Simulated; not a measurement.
# Mo, first-principles data

Mo (bcc (W type), Im-3m), a = b = c = 3.129 Å, α = β = γ = 90.00°; the cell used has 1 atom.

Space group Im-3m (No. 229), bcc (W type); conventional cell a = 3.1294 Å, b = 3.1294 Å, c = 3.1294 Å, α = 90.00°, β = 90.00°, γ = 90.00°.

Method: PBEsol (plane waves, PAW). The cell and atoms are relaxed at this level. Other levels are named where they apply.

Cell and energy:

* **Volume per atom**: 15.32 Å³
* **Density**: 10.40 g/cm³

Electronic structure:

* **Electronic character**: metallic (no gap)
* **Density of states at the Fermi level**: 0.59 states/eV per atom (mean over ±0.08 eV)
* **Gap with spin–orbit coupling**: none (metallic)

Mechanics:

Bulk modulus (Birch–Murnaghan fit): 281 GPa
Pressure derivative B′: 4.3
Elastic constants (relaxed ions, GPa): C11 = 496, C12 = 173, C44 = 107
Mechanical stability: stable (all eigenvalues of C positive)
Hill bulk and shear moduli: 280 and 127 GPa
Young's modulus: 330 GPa
Poisson's ratio: 0.30
Debye temperature from the elastic constants: 467 K

Measured values beside these (the calculation is for a static lattice, so differences also hold thermal and zero-point effects unless the basis says static lattice):

```tsv
quantity	measured	PBEsol	basis and source
a (Å)	3.141	3.129	static lattice; 0 K; static lattice: zero-point anharmonic expansion removed; as given in Daniel Mejia-Rodriguez, S. B. Trickey, Physical review. B. (2018), arXiv:1807.09216
B₀ (GPa)	265	281	static lattice; 0 K; zero-point energy and finite temperature contributions removed; as given in Vázquez-Parga, Fernández-Martínez, Viñes, J. Chem. Theory Comput. (2023), doi:10.1021/acs.jctc.3c00612
C11 (GPa)	478	496	0 K or low temperature; 0 K; as given in X. Gong, A. Dal Corso, The Journal of Chemical Physics (2024), arXiv:2406.16634
C12 (GPa)	160	173	0 K or low temperature; 0 K; as given in X. Gong, A. Dal Corso, The Journal of Chemical Physics (2024), arXiv:2406.16634
C44 (GPa)	112	107	0 K or low temperature; 0 K; as given in X. Gong, A. Dal Corso, The Journal of Chemical Physics (2024), arXiv:2406.16634
```

Symmetry was held in the PBEsol relaxation. The run is not spin-polarised. As this level gives no gap, shear constants depend on the k-mesh and smearing (Fermi–Dirac, 0.1 eV here). Spin–orbit coupling is left out wherever it is not named.

Potentials: the earlier of the program's two PAW sets. The files were generated under PBE; for other functionals the program regenerates the frozen cores, and for LDA and PBEsol the local potential too.
